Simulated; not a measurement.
**Si₂F+ (triplet): trial inputs and their diagnosis**

3 inputs are run for Si₂F+ (triplet) as typed; the log has to tell whether the result can be used and what must change.

The runs use an electronic-structure code, Gaussian basis; the settings change from run to run.

31 further runs of the same task are left out: 10 for a known fault of the program, 10 that didn't finish, 11 set aside as unsound or not needed.

### Step 1. What is computed

The geometry is a PBE0/def2-TZVP stationary point (not a proven minimum) of the parent state, kept for this charge and spin.

3 atoms, charge 1, spin multiplicity 3.

Atoms are counted from 1 here; the program's logs count them from 0.

Bond lengths: F1–Si2 1.608 Å, Si2–Si3 2.332 Å. Angles: F1–Si2–Si3 112.2°.

### Step 2. Input 1

File in.yaml:

```yaml
crystal:
  periodic: [false, false, false]
  atoms:
    - {symbol: F, position_ang: [0.000000, -0.606197, 1.621189]}
    - {symbol: Si, position_ang: [0.000000, 0.594494, 0.550881]}
    - {symbol: Si, position_ang: [0.000000, -0.184433, -1.647532]}
basis:
  gaussian: {orbitals: 6-31G}
total_charge: 1
magnetization: {spin_polarized: false, initial_magnetization: 2}
correlation: {active_space: {window: {electrons: 2, orbitals: 1}}}
accuracy: high
scf: {lower_state_search: light}
```

Started as:

```
dft run in.yaml --threads 1 --pin off --events-out ev --progress --plain --max-ram 2393MiB
```

Standard output:

```text
Functional definition: HF
  name "HF"
  cite "Fock, Z. Phys. 61, 126 (1930) doi:10.1007/BF01340294"
  parent pbe
  exchange = exact_x
  correlation = 0
698 factors; integrals over basis functions are off by at most 3.8e-9 eV
mean field evaluation 1: about -18411.0445 eV, gradient 5.7e1 eV
mean field evaluation 2: about -18411.2152 eV, gradient 5.7e1 eV
mean field evaluation 4: about -18418.0560 eV, gradient 6.1e0 eV
mean field evaluation 8: about -18418.3454 eV, gradient 7.6e-1 eV
mean field evaluation 16: about -18418.3799 eV, gradient 1.2e-4 eV
mean field evaluation 32: about -18417.8739 eV, gradient 1.8e-8 eV
mean field evaluation 64: about -18418.3793 eV, gradient 1.2e-1 eV
mean field evaluation 96: about -18411.6776 eV, gradient 1.6e0 eV
mean field -18418.37994023 eV, -676.8629783771 hartree, gradient 6.8e-8 eV, S^2 2.000000; 9 other end points of the search recorded, 0 dependent functions left out
reference -18418.37994023 eV, -676.8629783771 hartree; 19, 17 occupied and 16, 18 virtual orbitals, 698 factors
Error: 2 electrons in 1 orbitals form no window around the highest filled level of the reference
```

Run time: 2.2 s. Hardware: 1 thread of AMD EPYC, shared host.

What is wrong: The run stopped with an error. The active window can't be built from these electrons and orbitals. Fix: choose counts that fit the spin, the electrons and the basis.

### Step 3. Input 2

File in.yaml:

```yaml
crystal:
  periodic: [false, false, false]
  atoms:
    - {symbol: F, position_ang: [0.000000, -0.606197, 1.621189]}
    - {symbol: Si, position_ang: [0.000000, 0.594494, 0.550881]}
    - {symbol: Si, position_ang: [0.000000, -0.184433, -1.647532]}
basis:
  gaussian: {orbitals: cc-pVDZ}
total_charge: 1
magnetization: {spin_polarized: false, initial_magnetization: 2}
correlation: {method: sc_nevpt2, electrons: outside_noble_gas, active_space: {window: {electrons: 4, orbitals: 4}, states: [{multiplicity: 3, weights: [-1, 1]}]}}
```

The command is unchanged.

Standard output:

```text
Error: set 0 asks for 2 states and needs as many positive weights; it has [-1.0, 1.0]
```

Wall time 0.03 s (1 thread of AMD EPYC, shared host).

What is wrong: The run was refused. The list of states asked for (weights, spin or count) can't be met. Cure: mend what the message names.

### Step 4. Input 3

File in.yaml:

```yaml
crystal:
  periodic: [false, false, false]
  atoms:
    - {symbol: F, position_ang: [0.000000, -0.606197, 1.621189]}
    - {symbol: Si, position_ang: [0.000000, 0.594494, 0.550881]}
    - {symbol: Si, position_ang: [0.000000, -0.184433, -1.647532]}
basis:
  gaussian: {orbitals: cc-pVDZ}
total_charge: 1
magnetization: {spin_polarized: false, initial_magnetization: 2}
correlation: {method: sc_nevpt2, electrons: outside_noble_gas, active_space: {window: {electrons: 8, orbitals: 5}}}
accuracy: high
output: {forces: true}
```

Launched as before.

Standard output:

```text
Functional definition: HF
  name "HF"
  cite "Fock, Z. Phys. 61, 126 (1930) doi:10.1007/BF01340294"
  parent pbe
  exchange = exact_x
  correlation = 0
1004 factors; integrals over basis functions are off by at most 3.9e-9 eV
mean field evaluation 1: about -18414.0148 eV, gradient 5.7e1 eV
mean field evaluation 2: about -18414.0687 eV, gradient 5.7e1 eV
mean field evaluation 4: about -18421.2015 eV, gradient 5.4e0 eV
mean field evaluation 8: about -18421.4090 eV, gradient 7.0e-1 eV
mean field evaluation 16: about -18421.4513 eV, gradient 8.6e-3 eV
mean field evaluation 32: about -18421.4379 eV, gradient 7.3e-1 eV
mean field evaluation 64: about -18418.8399 eV, gradient 1.2e1 eV
mean field evaluation 96: about -18421.4509 eV, gradient 7.9e-2 eV
mean field evaluation 128: about -18420.1196 eV, gradient 1.3e0 eV
mean field evaluation 160: about -18421.4513 eV, gradient 1.7e-3 eV
mean field -18421.45128712 eV, -676.9758482936 hartree, gradient 2.1e-8 eV, S^2 2.000000; 11 other end points of the search recorded, 0 dependent functions left out
reference -18421.45128712 eV, -676.9758482936 hartree; 19, 17 occupied and 31, 33 virtual orbitals, 1004 factors
state -18421.45293004 eV, -676.9759086696 hartree
state -18421.45293004 eV, -676.9759086696 hartree; corrected -18429.55948158 eV, -677.2738189439 hartree
WARN: 3 active orbitals are nearly empty or full. The corrections depend on them more than the energy does, and are more stable in an active space without them
the calculation of the forces begins
Error: an active orbital is full or empty, and SC-NEVPT2 has no forces then: leave it out of the active space
```

It took 24 s on 1 thread of AMD EPYC, shared host.

What is wrong: The run stopped with an error. It says: «an active orbital is full or empty, and SC-NEVPT2 has no forces then: leave it out of the active space». Cure: drop the forces, or choose an active space whose orbitals are all partly filled.

### Step 5. Summary

```
input                level                ended                                                                                                   cause    time
    1    CASSCF(2,1)/6-31G  stopped by an error                                      the active window can't be built from these electrons and orbitals   2.2 s
    2  NEVPT2(4,4)/cc-pVDZ              refused                                      the list of states asked for (weights, spin or count) can't be met  0.03 s
    3  NEVPT2(8,5)/cc-pVDZ  stopped by an error  an active orbital is full or empty, and SC-NEVPT2 has no forces then: leave it out of the active space    24 s
```

2 stopped by an error, 1 refused.
